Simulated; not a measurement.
We consider rock-salt YN, described by PBE0 (plane waves, PAW).

Numerical settings: plane-wave cutoff 460 eV, 10×10×10 k mesh, Fermi–Dirac smearing 0.01 eV, scalar-relativistic PAW data made under PBE.

Computed at the level's own relaxed cell.

Task: Predict the band gap, volume per atom, pressure derivative B′ of the bulk modulus, bulk modulus and Γ–Γ gap.

Result: 
- band gap: 1.73 eV (on the SCF k mesh)
- volume per atom: 14.55 Å³/atom
- pressure derivative B′ of the bulk modulus: 4.2
- bulk modulus: 173 GPa
- Γ–Γ gap: 5.03 eV

Measured, for comparison: equilibrium volume per atom 14.5 Å³/atom (temperature not stated, no zero-point or thermal correction; as tabulated in Soto et al. (2007), arXiv:cond-mat/0703568). Computed (rounded) less measured: equilibrium volume per atom +0.3 %.

Spin–orbit coupling is not included.

Static lattice: no zero-point or thermal effects.

The result took roughly 22 core-minutes.
